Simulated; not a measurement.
# MoSe2, first-principles data

MoSe2:
```yaml
crystal:
  lattice:
    - [3.30775, 0.00000, 0.00000]
    - [-1.65388, 2.86460, 0.00000]
    - [0.00000, 0.00000, 13.16815]
  atoms:
    - { symbol: Mo, position: [0.33333, 0.66667, 0.25000] }
    - { symbol: Mo, position: [0.66667, 0.33333, 0.75000] }
    - { symbol: Se, position: [0.33333, 0.66667, 0.62429] }
    - { symbol: Se, position: [0.66667, 0.33333, 0.12429] }
    - { symbol: Se, position: [0.66667, 0.33333, 0.37571] }
    - { symbol: Se, position: [0.33333, 0.66667, 0.87571] }
```

Space group P6_3/mmc (No. 194); conventional cell a = 3.308 Å, b = 3.308 Å, c = 13.168 Å, α = 90.00°, β = 90.00°, γ = 120.00°.

Method: plane-wave PAW r²SCAN+D4. Geometry: relaxed at this level of theory. Other levels are named where they apply.

**Cell and energy**

```
Item                                                          Result
-----------------------------------------------------  -------------
Volume per atom                                             20.80 Å³
Density                                                   6.76 g/cm³
Formation energy from the elements (no fitted shifts)  -0.76 eV/atom
```

**Electronic structure**

```
Property                                                                                           Value
----------------------------------------  --------------------------------------------------------------
Band gap                                                                              1.03 eV (indirect)
Valence-band maximum                                                                                at Γ
Conduction-band minimum                   on the K–Γ line, 45 % of the way from K (6 equivalent valleys)
Smallest direct gap on the standard path                                                         1.49 eV
Electron effective mass                                           0.51, 0.55, 0.80 mₑ (principal values)
Hole effective mass                                                0.86, 0.86, 1.1 mₑ (principal values)
HSE06 gap on the r²SCAN+D4 cell                                                                  1.42 eV
Gap with spin–orbit coupling                                                                     1.02 eV
```

**Mechanics**

```
Quantity                                                                                         Value
--------------------------------------------  --------------------------------------------------------
Bulk modulus (Birch–Murnaghan fit)                                                            32.5 GPa
Pressure derivative B′                                                                            13.3
Elastic constants (relaxed ions, GPa)         C11 = 182, C12 = 45.1, C13 = 9.7, C33 = 42.3, C44 = 13.8
Mechanical stability                                            stable (all eigenvalues of C positive)
Hill bulk and shear moduli                                                           47.0 and 32.8 GPa
Young's modulus                                                                               79.9 GPa
Poisson's ratio                                                                                   0.22
Debye temperature from the elastic constants                                                     264 K
```

**Dielectric response**

```
Quantity                                                                     Result
--------------------------------------------------------  -------------------------
Electronic dielectric constant ε∞ (DFPT)                  15.9 (xx = yy), 6.55 (zz)
Static dielectric constant ε0 (ions relaxed, cell fixed)  16.3 (xx = yy), 6.61 (zz)
Born charges (a third of the trace)                            Mo -1.33, Se +0.66 e
```

**Phonons**

```
Item                                                                Result
--------------------------------------------------  ----------------------
Highest zone-centre frequency (without LO–TO term)                44.0 meV
Zone-centre stability                               no imaginary mode at Γ
```

**Charges**

```
Quantity                     Result
-------------  --------------------
Bader charges  Mo +1.06, Se -0.53 e
```

Measured values beside these (the calculation is for a static lattice, so differences also hold thermal and zero-point effects unless the basis says static lattice):

| quantity | measured | r²SCAN+D4 | basis and source |
|---|---|---|---|
| gap (eV) | 1.09 | 1.03 (1.02 with spin–orbit coupling); HSE06 1.42 | bulk 2H; room temperature; as given in Carlos M. O. Bastos, Rafael Besse, Juarez L. F. Da Silva et al., Physical Review Materials (2019), arXiv:1903.08112 |
| a (Å) | 3.289 | 3.308 | room temperature; 300 K; as given in arXiv:1605.07067 |
| c (Å) | 12.927 | 13.168 | room temperature; 300 K; as given in arXiv:1605.07067 |

The cell was relaxed with r²SCAN+D4 under the symmetry of its start. The run is not spin-polarised. The references are the lowest solids computed at this level, not always the standard phases. Scalar-relativistic: spin–orbit coupling is off unless named, which matters more the heavier the elements.

Potentials: the later of the program's two PAW sets.
